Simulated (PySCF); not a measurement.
B3LYP has the VWN-RPA correlation part, as in Gaussian. 

Level of theory: B3LYP-D3(BJ)/def2-TZVP in PySCF 2.14.0.

```python
import json, numpy as np
from pyscf import gto, dft
from fastk import lowrank_exchange
atoms = """
F      1.208007    -0.521501     0.003813
B     -0.000000     0.000001    -0.000004
F     -1.055633    -0.785420    -0.003394
F     -0.152374     1.306922    -0.000415
"""
def scf(charge, spin, dm0=None):
    mol = gto.M(atom=atoms, basis='def2-tzvp', ecp={}, charge=charge, spin=spin, verbose=4, max_memory=5040)
    mf = dft.KS(mol, xc='b3lyp').density_fit(auxbasis="def2-universal-jkfit")
    mf.disp = 'd3bj'
    mf.grids.level = 3
    mf.conv_tol = 1e-8
    mf.max_cycle = 60
    mf.kernel(dm0)
    if not mf.converged:
        mf = mf.newton().run(mf.mo_coeff, mf.mo_occ).undo_soscf()
    return mf
mf = scf(0, 0)
lowrank_exchange(mf)  # same exchange matrices as the stock routine, built faster for response steps
e, occ = np.ravel(mf.mo_energy), np.ravel(mf.mo_occ)
ev = 27.211386245988
occupied, empty = np.sort(e[occ > 0]) * ev, np.sort(e[occ == 0]) * ev
print("highest occupied levels (eV):", np.round(occupied[-6:], 3))
print("lowest empty levels (eV):", np.round(empty[:6], 3))
res = dict(converged=bool(mf.converged), energy=mf.e_tot, dispersion=float(mf.get_dispersion()) if mf.do_disp() else 0.0, nlc=bool(mf.do_nlc()), nao=mf.mol.nao, cycles=mf.cycles,
           occupied=occupied[-8:].tolist(), empty=empty[:8].tolist(), dipole=mf.dip_moment().tolist(), s2=float(mf.spin_square()[0]),
           mulliken=mf.mulliken_pop(verbose=3)[1].tolist(), meta_lowdin=mf.mulliken_meta(verbose=3)[1].tolist())
mf.grids = dft.gen_grid.Grids(mf.mol).set(level=1).build()  # coarser grid for the response steps
for singlet, n in ((True, 6), (False, 3)):
    td = mf.TDA(); td.singlet = singlet; td.nstates = n; td.conv_tol = 1e-4; td.kernel(); td.analyze(verbose=3)
    res["singlets" if singlet else "triplets"] = dict(e=(td.e * ev).tolist(), converged=np.ravel(td.converged).tolist(), f=td.oscillator_strength().tolist() if singlet else None)
dm = mf.make_rdm1()
res["vertical"] = []
for charge, spin in [(1, 1)]:
    ion = scf(charge, spin, np.array([dm / 2, dm / 2]) if dm.ndim == 2 else dm.sum(0))
    res["vertical"].append(dict(charge=charge, spin=spin, energy=ion.e_tot, converged=bool(ion.converged), s2=float(ion.spin_square()[0]), homo=float(np.ravel(ion.mo_energy)[np.ravel(ion.mo_occ) > 0].max() * ev)))
json.dump(res, open("result.json", "w"))
```

Output (fastk is a local helper that only speeds up exchange builds; the second block of atomic charges is the meta-Löwdin one):

```
nuclear repulsion = 110.718478972102
number of shells = 44
number of NR pGTOs = 184
number of NR cGTOs = 124
basis = def2-tzvp
ecp = {}

******** <class 'pyscf.df.df_jk.DFRKS'> ********
method = DFRKS
initial guess = minao
damping factor = 0
level_shift factor = 0
DIIS = <class 'pyscf.scf.diis.CDIIS'>
diis_start_cycle = 1
diis_space = 8
diis_damp = 0
SCF conv_tol = 1e-08
SCF conv_tol_grad = None
SCF max_cycles = 60
direct_scf = False
XC library pyscf.dft.libxc version 7.1.2
    S. Lehtola, C. Steigemann, M. J. T. Oliveira, and M. A. L. Marques,  SoftwareX 7, 1–5 (2018)
XC functionals = b3lyp
    P. J. Stephens, F. J. Devlin, C. F. Chabalowski, and M. J. Frisch,  J. Phys. Chem. 98, 11623 (1994)
radial grids:
    Treutler-Ahlrichs [JCP 102, 346 (1995); DOI:10.1063/1.469408] (M4) radial grids

becke partition: Becke, JCP 88, 2547 (1988); DOI:10.1063/1.454033
grids dens level: 3
symmetrized grids: False
small_rho_cutoff = 0
Initial guess from minao.
tot grids = 56832
******** <class 'pyscf.df.df.DF'> ********
auxbasis = def2-universal-jkfit
Calc dispersion correction with DFTD3.
Parameters: xc=b3lyp, version=d3bj, atm=False
init E= -325.086201665079
  HOMO = -0.502288232139016  LUMO = -0.017824706861218  gap/eV = 13.18292
cycle= 1 E= -324.621132351832  delta_E= 0.465  |g|= 0.803  |ddm|= 1.73
  HOMO = -0.341055161982251  LUMO = 0.0035656556895746  gap/eV = 9.37761
cycle= 2 E= -324.50410070813  delta_E= 0.117  |g|= 1.24  |ddm|= 0.76
  HOMO = -0.43798512826389  LUMO = 0.000587794058491127  gap/eV = 11.93418
cycle= 3 E= -324.716210947766  delta_E= -0.212  |g|= 0.0127  |ddm|= 0.44
  HOMO = -0.436463720103845  LUMO = 0.00153762914574031  gap/eV = 11.91862
cycle= 4 E= -324.716230546642  delta_E= -1.96e-05  |g|= 0.00541  |ddm|= 0.0101
  HOMO = -0.43737614499096  LUMO = 0.00114000062917216  gap/eV = 11.93263
cycle= 5 E= -324.716234762626  delta_E= -4.22e-06  |g|= 0.000611  |ddm|= 0.00351
  HOMO = -0.437350921595332  LUMO = 0.00118123196881173  gap/eV = 11.93307
cycle= 6 E= -324.716234840973  delta_E= -7.83e-08  |g|= 6.63e-05  |ddm|= 0.000496
  HOMO = -0.437362436008478  LUMO = 0.00117596876661474  gap/eV = 11.93324
cycle= 7 E= -324.716234841813  delta_E= -8.4e-10  |g|= 2.63e-05  |ddm|= 5.39e-05
  HOMO = -0.437360214994204  LUMO = 0.0011764021360105  gap/eV = 11.93319
Extra cycle  E= -324.716234841659  delta_E= 1.53e-10  |g|= 4.26e-05  |ddm|= 2.41e-05
converged SCF energy = -324.716234841659
highest occupied levels (eV): [-14.752 -12.994 -12.994 -12.762 -12.762 -11.901]
lowest empty levels (eV): [0.032 0.35  2.634 2.634 3.179 6.094]
Calc dispersion correction with DFTD3.
Parameters: xc=b3lyp, version=d3bj, atm=False
Dipole moment(X, Y, Z, Debye):  0.00007, -0.00015, -0.00002
 ** Mulliken atomic charges  **
charge of    0F =     -0.21988
charge of    1B =      0.65967
charge of    2F =     -0.21987
charge of    3F =     -0.21992
 ** Mulliken atomic charges  **
charge of    0F =     -0.28748
charge of    1B =      0.86248
charge of    2F =     -0.28749
charge of    3F =     -0.28751
tot grids = 21080

******** <class 'pyscf.tdscf.rks.TDA'> for <class 'pyscf.df.df_jk.DFRKS'> ********
nstates = 6 singlet
deg_eia_thresh = 1.000e-03
wfnsym = None
conv_tol = 0.0001
eigh lindep = 1e-12
eigh level_shift = 0
eigh max_cycle = 100

Excitation energies (eV)
[10.47768713 10.63633442 11.47911893 11.47922439 11.55159339 11.55167896]

** Singlet excitation energies and oscillator strengths **
Excited State   1:     10.47769 eV    118.33 nm  f=0.0000
Excited State   2:     10.63633 eV    116.57 nm  f=0.0000
Excited State   3:     11.47912 eV    108.01 nm  f=0.0000
Excited State   4:     11.47922 eV    108.01 nm  f=0.0000
Excited State   5:     11.55159 eV    107.33 nm  f=0.0000
Excited State   6:     11.55168 eV    107.33 nm  f=0.0000

******** <class 'pyscf.tdscf.rks.TDA'> for <class 'pyscf.df.df_jk.DFRKS'> ********
nstates = 3 triplet
deg_eia_thresh = 1.000e-03
wfnsym = None
conv_tol = 0.0001
eigh lindep = 1e-12
eigh level_shift = 0
eigh max_cycle = 100

Excitation energies (eV)
[10.23200041 10.41715178 10.78448973]

** Triplet excitation energies and oscillator strengths **
Excited State   1:     10.23200 eV    121.17 nm  f=0.0000
Excited State   2:     10.41715 eV    119.02 nm  f=0.0000
Excited State   3:     10.78449 eV    114.97 nm  f=0.0000

nuclear repulsion = 110.718478972102
number of shells = 44
number of NR pGTOs = 184
number of NR cGTOs = 124
basis = def2-tzvp
ecp = {}

******** <class 'pyscf.df.df_jk.DFUKS'> ********
method = DFUKS
initial guess = minao
damping factor = 0
level_shift factor = 0
DIIS = <class 'pyscf.scf.diis.CDIIS'>
diis_start_cycle = 1
diis_space = 8
diis_damp = 0
SCF conv_tol = 1e-08
SCF conv_tol_grad = None
SCF max_cycles = 60
direct_scf = False
number electrons alpha = 16  beta = 15
XC library pyscf.dft.libxc version 7.1.2
    S. Lehtola, C. Steigemann, M. J. T. Oliveira, and M. A. L. Marques,  SoftwareX 7, 1–5 (2018)
XC functionals = b3lyp
    P. J. Stephens, F. J. Devlin, C. F. Chabalowski, and M. J. Frisch,  J. Phys. Chem. 98, 11623 (1994)
radial grids:
    Treutler-Ahlrichs [JCP 102, 346 (1995); DOI:10.1063/1.469408] (M4) radial grids

becke partition: Becke, JCP 88, 2547 (1988); DOI:10.1063/1.454033
grids dens level: 3
symmetrized grids: False
small_rho_cutoff = 0
tot grids = 56832
******** <class 'pyscf.df.df.DF'> ********
auxbasis = def2-universal-jkfit
Calc dispersion correction with DFTD3.
Parameters: xc=b3lyp, version=d3bj, atm=False
init E= -324.716234841659
  alpha nocc = 16  HOMO = -0.437362891452022  LUMO = 0.00117614020260364
  beta  nocc = 15  HOMO = -0.468976022968681  LUMO = -0.437362891452022

WARN: HOMO -0.437362891452022 >= LUMO -0.437362891452022

cycle= 1 E= -324.108421870781  delta_E= 0.608  |g|= 0.374  |ddm|= 0.54
  alpha nocc = 16  HOMO = -0.901607829150434  LUMO = -0.336996886267244
  beta  nocc = 15  HOMO = -0.868977506058063  LUMO = -0.779707783686828
  HOMO = -0.868977506058  LUMO = -0.779707783687  gap/eV = 2.42915
cycle= 2 E= -324.105609186111  delta_E= 0.00281  |g|= 0.453  |ddm|= 0.352
  alpha nocc = 16  HOMO = -0.825318030252853  LUMO = -0.309943061586356
  beta  nocc = 15  HOMO = -0.792138113766925  LUMO = -0.697574121234641
  HOMO = -0.792138113767  LUMO = -0.697574121235  gap/eV = 2.57322
cycle= 3 E= -324.156696993017  delta_E= -0.0511  |g|= 0.0401  |ddm|= 0.153
  alpha nocc = 16  HOMO = -0.814647722983042  LUMO = -0.290968915426241
  beta  nocc = 15  HOMO = -0.778786518480286  LUMO = -0.684244495104601
  HOMO = -0.77878651848  LUMO = -0.684244495105  gap/eV = 2.57262
cycle= 4 E= -324.157266013833  delta_E= -0.000569  |g|= 0.0161  |ddm|= 0.0332
  alpha nocc = 16  HOMO = -0.813296025821041  LUMO = -0.292486100871503
  beta  nocc = 15  HOMO = -0.776549973961273  LUMO = -0.68168872942648
  HOMO = -0.776549973961  LUMO = -0.681688729426  gap/eV = 2.58131
cycle= 5 E= -324.157308589059  delta_E= -4.26e-05  |g|= 0.0119  |ddm|= 0.0117
  alpha nocc = 16  HOMO = -0.813839351799855  LUMO = -0.292621389210296
  beta  nocc = 15  HOMO = -0.776766936972992  LUMO = -0.681656529564837
  HOMO = -0.776766936973  LUMO = -0.681656529565  gap/eV = 2.58809
cycle= 6 E= -324.157347526698  delta_E= -3.89e-05  |g|= 0.0056  |ddm|= 0.00862
  alpha nocc = 16  HOMO = -0.814591510468043  LUMO = -0.292852326119043
  beta  nocc = 15  HOMO = -0.777049827895262  LUMO = -0.681705791442976
  HOMO = -0.777049827895  LUMO = -0.681705791443  gap/eV = 2.59444
cycle= 7 E= -324.157358743342  delta_E= -1.12e-05  |g|= 0.000217  |ddm|= 0.0029
  alpha nocc = 16  HOMO = -0.814628241467292  LUMO = -0.292850583844743
  beta  nocc = 15  HOMO = -0.777043897255233  LUMO = -0.681703689699656
  HOMO = -0.777043897255  LUMO = -0.6817036897  gap/eV = 2.59434
cycle= 8 E= -324.157358755528  delta_E= -1.22e-08  |g|= 0.000257  |ddm|= 0.000259
  alpha nocc = 16  HOMO = -0.814632801437083  LUMO = -0.292853564479881
  beta  nocc = 15  HOMO = -0.777045210219111  LUMO = -0.681702693517451
  HOMO = -0.777045210219  LUMO = -0.681702693517  gap/eV = 2.59440
cycle= 9 E= -324.157358768089  delta_E= -1.26e-08  |g|= 0.000177  |ddm|= 0.000214
  alpha nocc = 16  HOMO = -0.81464319099267  LUMO = -0.292858994375798
  beta  nocc = 15  HOMO = -0.777045049776304  LUMO = -0.681697950012143
  HOMO = -0.777045049776  LUMO = -0.681697950012  gap/eV = 2.59453
cycle= 10 E= -324.15735877938  delta_E= -1.13e-08  |g|= 1.05e-05  |ddm|= 9.5e-05
  alpha nocc = 16  HOMO = -0.814645769345473  LUMO = -0.292860185894401
  beta  nocc = 15  HOMO = -0.777046498911121  LUMO = -0.681699892792423
  HOMO = -0.777046498911  LUMO = -0.681699892792  gap/eV = 2.59451
cycle= 11 E= -324.15735877943  delta_E= -5.04e-11  |g|= 4.78e-07  |ddm|= 7.54e-06
  alpha nocc = 16  HOMO = -0.814645869642716  LUMO = -0.292860295011252
  beta  nocc = 15  HOMO = -0.777046461103467  LUMO = -0.681699892326773
  HOMO = -0.777046461103  LUMO = -0.681699892327  gap/eV = 2.59451
Extra cycle  E= -324.157358779431  delta_E= -1.02e-12  |g|= 8e-07  |ddm|= 6.26e-07
converged SCF energy = -324.157358779431  <S^2> = 0.75549829  2S+1 = 2.0054908
```

Cost: around 60 core-seconds (rough).
